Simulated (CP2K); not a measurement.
**PM3 run of C2H3ClO (acetyl chloride)**

Aim: the vertical singlet–triplet gap of C2H3ClO (acetyl chloride) at PM3, from 2 runs. 

Program for the calculation: CP2K 2026.2.

6 further runs of the same task are left out: 4 that didn't finish, 2 set aside as unsound or not needed.

**Measured values to compare with.**

From NIST CCCBDB, for the gas: dipole moment 2.72 D.

How close the calculation comes is told below.

## Step 1: The molecule

C2H3ClO has 7 atoms, charge 0, and is taken as a singlet. SMILES: `CC(=O)Cl`. The coordinates come from a PBE0-D4/def2-TZVP relaxation.

Bond lengths: C1–C2 1.491 Å, C2–O3 1.179 Å, C2–Cl4 1.794 Å, C1–H5 1.089 Å, C1–H6 1.091 Å, C1–H7 1.091 Å. Angles: C1–C2–O3 127.8°, C1–C2–Cl4 111.8°, O3–C2–Cl4 120.4°, C2–C1–H5 109.4°, C2–C1–H6 109.4°, C2–C1–H7 109.4°, H5–C1–H6 110.6°, H5–C1–H7 110.6°, H6–C1–H7 107.3°.

## Step 2: The energy at PM3

File calc.inp:

```
&GLOBAL
  PROJECT_NAME calc
  RUN_TYPE ENERGY
  PRINT_LEVEL MEDIUM
&END GLOBAL
&FORCE_EVAL
  METHOD QS
  &DFT
    &QS
      METHOD PM3
      EPS_DEFAULT 1.0E-10
      &SE
        &COULOMB
          CUTOFF [angstrom] 50
          RC_RANGE [angstrom] 0
        &END COULOMB
        &EXCHANGE
          CUTOFF [angstrom] 50
          RC_RANGE [angstrom] 0
        &END EXCHANGE
      &END SE
    &END QS
    &POISSON
      PERIODIC NONE
      POISSON_SOLVER ANALYTIC
    &END POISSON
    &SCF
      SCF_GUESS ATOMIC
      EPS_SCF 1.0E-06
      MAX_SCF 80
      ADDED_MOS 4
      &DIAGONALIZATION
        ALGORITHM STANDARD
      &END DIAGONALIZATION
      &MIXING
        METHOD DIRECT_P_MIXING
        ALPHA 0.4
      &END MIXING
    &END SCF
    &PRINT
      &MOMENTS
        PERIODIC F
        REFERENCE COM
        MAX_MOMENT 1
      &END MOMENTS
      &MO ON
        ENERGIES T
        OCCUPATION_NUMBERS T
        NDIGITS 6
        &EACH
          QS_SCF 0
        &END EACH
        ADD_LAST NUMERIC
      &END MO
      &HIRSHFELD OFF
      &END HIRSHFELD
    &END PRINT
  &END DFT
  &SUBSYS
    &CELL
      ABC 18.3 18.7 17.8
      PERIODIC NONE
    &END CELL
    &COORD
      C      9.476605    10.287225     9.148510
      C      9.349175     8.804525     9.061360
      O     10.013435     7.989575     9.594850
      Cl     7.994805     8.313635     7.992780
      H     10.305195    10.541705     9.807220
      H      8.543455    10.710425     9.523860
      H      9.640605    10.696105     8.150080
    &END COORD
  &END SUBSYS
&END FORCE_EVAL
```

Launch:

```console
$ OMP_NUM_THREADS=1 cp2k.psmp -i calc.inp -o calc.out
```

Output:

```text
CP2K| version string:                                       CP2K version 2026.2
 CP2K| Input file name                                                  calc.inp

 GLOBAL| Basis set file name                                           BASIS_SET
 GLOBAL| Potential file name                                           POTENTIAL
 GLOBAL| Coordinate file name                                      __STD_INPUT__
 GLOBAL| Method name                                                        CP2K
 GLOBAL| Project name                                                       calc
 GLOBAL| Run type                                                         ENERGY
 GLOBAL| FFT library                                                       FFTW3
 GLOBAL| Diagonalization library                                       ScaLAPACK
 GLOBAL| Global print level                                               MEDIUM
 GLOBAL| Total number of message passing processes                             1
 GLOBAL| Number of threads for this process                                    1
 GLOBAL| CPU model name                                                  UNKNOWN

 CELL| Volume [angstrom^3]:                                          6091.338000
 CELL| Vector a [angstrom]:      18.300     0.000     0.000   |a| =    18.300000
 CELL| Vector b [angstrom]:       0.000    18.700     0.000   |b| =    18.700000
 CELL| Vector c [angstrom]:       0.000     0.000    17.800   |c| =    17.800000
 CELL| Angle (b,c), alpha [degree]:                                    90.000000
 CELL| Angle (a,c), beta  [degree]:                                    90.000000
 CELL| Angle (a,b), gamma [degree]:                                    90.000000
 CELL| Numerically orthorhombic:                                             YES
 CELL| Periodicity                                                          NONE

 GENERATE|  Preliminary Number of Bonds generated:                             0
 GENERATE|  Achieved consistency in connectivity generation.

                                   2008 - 2015

 SEMIEMPIRICAL|                             Coulomb Integral cutoff/taper values
 SEMIEMPIRICAL| Cutoff [a.u.]                                             94.486
 SEMIEMPIRICAL| Taper  [a.u.]                                             94.486
 SEMIEMPIRICAL| Range  [a.u.]                                              0.000

 SEMIEMPIRICAL|                            Exchange Integral cutoff/taper values
 SEMIEMPIRICAL| Cutoff [a.u.]                                             94.486
 SEMIEMPIRICAL| Taper  [a.u.]                                             94.486
 SEMIEMPIRICAL| Range  [a.u.]                                              0.000

 ATOMIC KIND INFORMATION

  1. Atomic kind: C                                     Number of atoms:       2

     Orbital Basis Set                                             Carbon_STO-6G

       Number of orbital shell sets:                                           2
       Number of orbital shells:                                               2
       Number of primitive Cartesian functions:                               12
       Number of Cartesian basis functions:                                    4
       Number of spherical basis functions:                                    4
       Norm type:                                                              2

     AE Potential information for                                         Carbon
       Gaussian exponent of the core charge distribution:               3.373250
       Electronic configuration (s p d ...):                       2   2   0   0

  2. Atomic kind: O                                     Number of atoms:       1

     Orbital Basis Set                                             Oxygen_STO-6G

       Number of orbital shell sets:                                           2
       Number of orbital shells:                                               2
       Number of primitive Cartesian functions:                               12
       Number of Cartesian basis functions:                                    4
       Number of spherical basis functions:                                    4
       Norm type:                                                              2

     AE Potential information for                                         Oxygen
       Gaussian exponent of the core charge distribution:               3.753049
       Electronic configuration (s p d ...):                       2   4   0   0

  3. Atomic kind: Cl                                    Number of atoms:       1

     Orbital Basis Set                                           Chlorine_STO-6G

       Number of orbital shell sets:                                           2
       Number of orbital shells:                                               2
       Number of primitive Cartesian functions:                               12
       Number of Cartesian basis functions:                                    4
       Number of spherical basis functions:                                    4
       Norm type:                                                              2

     AE Potential information for                                       Chlorine
       Gaussian exponent of the core charge distribution:               2.040608
       Electronic configuration (s p d ...):                       2   5   0   0

  4. Atomic kind: H                                     Number of atoms:       3

     Orbital Basis Set                                           Hydrogen_STO-6G

       Number of orbital shell sets:                                           1
       Number of orbital shells:                                               1
       Number of primitive Cartesian functions:                                6
       Number of Cartesian basis functions:                                    1
       Number of spherical basis functions:                                    1
       Norm type:                                                              2

     AE Potential information for                                       Hydrogen
       Gaussian exponent of the core charge distribution:              12.500000
       Electronic configuration (s p d ...):                       1   0   0   0

 MOLECULE KIND INFORMATION

 All atoms are their own molecule, skipping detailed information

 TOTAL NUMBERS AND MAXIMUM NUMBERS

  Total number of            - Atomic kinds:                                   4
                             - Atoms:                                          7
                             - Shell sets:                                    11
                             - Shells:                                        11
                             - Primitive Cartesian functions:                 66
                             - Cartesian basis functions:                     19
                             - Spherical basis functions:                     19

  Maximum angular momentum of the orbital basis functions:                     1

 MODULE QUICKSTEP: ATOMIC COORDINATES IN ANGSTROM

   Atom Kind Element         X             Y             Z       Z(eff)     Mass
      1    1 C     6      9.476605     10.287225      9.148510   4.0000  12.0107
      2    1 C     6      9.349175      8.804525      9.061360   4.0000  12.0107
      3    2 O     8     10.013435      7.989575      9.594850   6.0000  15.9994
      4    3 Cl   17      7.994805      8.313635      7.992780   7.0000  35.4530
      5    4 H     1     10.305195     10.541705      9.807220   1.0000   1.0079
      6    4 H     1      8.543455     10.710425      9.523860   1.0000   1.0079
      7    4 H     1      9.640605     10.696105      8.150080   1.0000   1.0079

 SCF PARAMETERS         Density guess:                                    ATOMIC
                        --------------------------------------------------------
                        max_scf:                                              80
                        max_scf_history:                                       0
                        max_diis:                                              4
                        --------------------------------------------------------
                        eps_scf:                                        1.00E-06
                        eps_scf_history:                                0.00E+00
                        eps_diis:                                       1.00E-01
                        eps_eigval:                                     1.00E-05
                        --------------------------------------------------------
                        level_shift [a.u.]:                             0.000000
                        added MOs                                         4    0
                        --------------------------------------------------------
                        Mixing method:                           DIRECT_P_MIXING
                        --------------------------------------------------------
                        No outer SCF

 PW_GRID| Information for grid number                                          1
 PW_GRID| Cutoff [a.u.]                                                      1.0
 PW_GRID| spherical cutoff:                                                   NO
 PW_GRID|   Bounds   1             -7       7                Points:          15
 PW_GRID|   Bounds   2             -7       7                Points:          15
 PW_GRID|   Bounds   3             -7       7                Points:          15
 PW_GRID| Volume element (a.u.^3)   12.18         Volume (a.u.^3)     41106.3869
 PW_GRID| Grid span                                                    FULLSPACE

 POISSON| Solver                                                        ANALYTIC
 POISSON| Periodicity                                                       NONE

 Extrapolation method: initial_guess

 Number of electrons:                                                         24
 Number of occupied orbitals:                                                 12
 Number of molecular orbitals:                                                16

 Number of orbital functions:                                                 19
 Number of independent orbital functions:                                     19

 SCF WAVEFUNCTION OPTIMIZATION

  Step     Update method      Time    Convergence         Total energy    Change
  ------------------------------------------------------------------------------
     1 P_Mix/Diag. 0.40E+00    0.0     0.75792051       -27.5484211603 -2.75E+01
     2 P_Mix/Diag. 0.40E+00    0.0     0.46796685       -29.3206367562 -1.77E+00
     3 P_Mix/Diag. 0.40E+00    0.0     0.28489460       -30.5977214029 -1.28E+00
     4 P_Mix/Diag. 0.40E+00    0.0     0.17298275       -31.4457249402 -8.48E-01
     5 P_Mix/Diag. 0.40E+00    0.0     0.10502144       -31.9859475782 -5.40E-01
     6 P_Mix/Diag. 0.40E+00    0.0     0.06383473       -32.3224178391 -3.36E-01
     7 DIIS/Diag.  0.52E-02    0.0     0.10879502       -32.5293316073 -2.07E-01
     8 P_Mix/Diag. 0.40E+00    0.0     0.00203695       -32.8509818054 -3.22E-01
     9 DIIS/Diag.  0.14E-03    0.0     0.00194787       -32.8509858553 -4.05E-06
    10 DIIS/Diag.  0.27E-03    0.0     0.00077298       -32.8509951537 -9.30E-06
    11 DIIS/Diag.  0.33E-03    0.0     0.00031670       -32.8509939334  1.22E-06
    12 DIIS/Diag.  0.39E-03    0.0     0.00022818       -32.8509930049  9.28E-07
    13 DIIS/Diag.  0.34E-03    0.0     0.00187642       -32.8509937035 -6.99E-07
    14 DIIS/Diag.  0.29E-05    0.0     0.00000633       -32.8509964209 -2.72E-06
    15 DIIS/Diag.  0.14E-05    0.0     0.00000405       -32.8509964210 -8.80E-11
    16 DIIS/Diag.  0.35E-06    0.0     0.00000128       -32.8509964210 -2.10E-11
    17 DIIS/Diag.  0.78E-07    0.0     0.00000013       -32.8509964210 -1.79E-12

  *** SCF run converged in    17 steps ***

  Core-core repulsion energy [eV]:                           1428.54150981328371
  Core Hamiltonian energy [eV]:                             -1383.13898384589902
  Two-electron integral energy [eV]:                        -1878.64719930037268
  Electronic energy [eV]:                                   -2322.46258349608524

  Total energy [eV]:                                         -893.92107368280153

  Atomic reference energy [eV]:                               891.65585077495746
  Heat of formation [kcal/mol]:                               -52.23728535500157

 MO| EIGENVALUES AND OCCUPATION NUMBERS
 MO|
 MO|  Index      Eigenvalue [a.u.]        Eigenvalue [eV]             Occupation
 MO|      1              -2.033386             -55.331244               2.000000
 MO|      2              -1.429645             -38.902621               2.000000
 MO|      3              -1.156202             -31.461867               2.000000
 MO|      4              -0.755173             -20.549309               2.000000
 MO|      5              -0.638180             -17.365763               2.000000
 MO|      6              -0.616426             -16.773816               2.000000
 MO|      7              -0.604088             -16.438066               2.000000
 MO|      8              -0.522051             -14.205718               2.000000
 MO|      9              -0.509261             -13.857693               2.000000
 MO|     10              -0.413431             -11.250033               2.000000
 MO|     11              -0.408793             -11.123817               2.000000
 MO|     12              -0.406286             -11.055611               2.000000
 MO|     13               0.009623               0.261854               0.000000
 MO|     14               0.011609               0.315907               0.000000
 MO|     15               0.102831               2.798181               0.000000
 MO|     16               0.125732               3.421338               0.000000
 MO| Sum:                                                              24.000000
 MO| E(Fermi):           -0.406286 a.u.        -11.055611 eV
 MO| Band gap:            0.415909 a.u.         11.317465 eV

 POPULATION ANALYSIS

  # Atom   Element   Kind        Atomic population                    Net charge
       1      C         1                 4.158373                     -0.158373
       2      C         1                 3.716211                      0.283789
       3      O         2                 6.250949                     -0.250949
       4      Cl        3                 7.107635                     -0.107635
       5      H         4                 0.924656                      0.075344
       6      H         4                 0.921068                      0.078932
       7      H         4                 0.921109                      0.078891
 # Total charge                          24.000000                     -0.000000

 SE_DIPOLE| Dipole type                                             non-periodic
 SE_DIPOLE| Moment [a.u.]          -0.04371633      -0.96090838      -0.02550677
 SE_DIPOLE| Moment [Debye]         -0.11111581      -2.44238526      -0.06483174
 SE_DIPOLE| Derivative [a.u.]       0.00000000       0.00000000       0.00000000

 ENERGY| Total FORCE_EVAL ( QS ) energy [hartree]            -32.850996421022543

 MEMORY| Estimated peak process memory [MiB]                                 138

 -------------------------------------------------------------------------------
 ----                             MULTIGRID INFO                            ----
 -------------------------------------------------------------------------------
 total grid count     :          1806              cutoff [a.u.]            1.00

 -------------------------------------------------------------------------------
 -                                                                             -
 -                                T I M I N G                                  -
 -                                                                             -
 -------------------------------------------------------------------------------
 SUBROUTINE                       CALLS  ASD         SELF TIME        TOTAL TIME
                                MAXIMUM       AVERAGE  MAXIMUM  AVERAGE  MAXIMUM
 CP2K                                 1  1.0    0.002    0.002    0.023    0.023
 qs_energies                          1  2.0    0.000    0.000    0.017    0.017
 scf_env_do_scf                       1  3.0    0.000    0.000    0.016    0.016
 scf_env_do_scf_inner_loop           17  4.0    0.000    0.000    0.016    0.016
 qs_scf_new_mos                      17  5.0    0.000    0.000    0.011    0.011
 calculate_dm_sparse                 17  6.0    0.000    0.000    0.007    0.007
 cp_dbcsr_plus_fm_fm_t               17  7.0    0.000    0.000    0.007    0.007
 dbcsr_multiply_generic              17  8.0    0.000    0.000    0.005    0.005
 qs_ks_update_qs_env                 17  5.0    0.000    0.000    0.003    0.003
 rebuild_ks_matrix                   17  6.0    0.000    0.000    0.003    0.003
 build_se_fock_matrix                17  7.0    0.000    0.000    0.003    0.003
 make_m2s                            34  9.0    0.000    0.000    0.003    0.003
 qs_init_subsys                       1  2.0    0.000    0.000    0.003    0.003
 build_fock_matrix_coulomb           17  8.0    0.001    0.001    0.003    0.003
 dbcsr_finalize                     302 10.2    0.001    0.001    0.002    0.002
 -------------------------------------------------------------------------------

 -------------------------------------------------------------------------------
```

It took 0.22 s on 1 thread of Arm Neoverse V2, shared host.

(Part 1 of 2 ends here.)
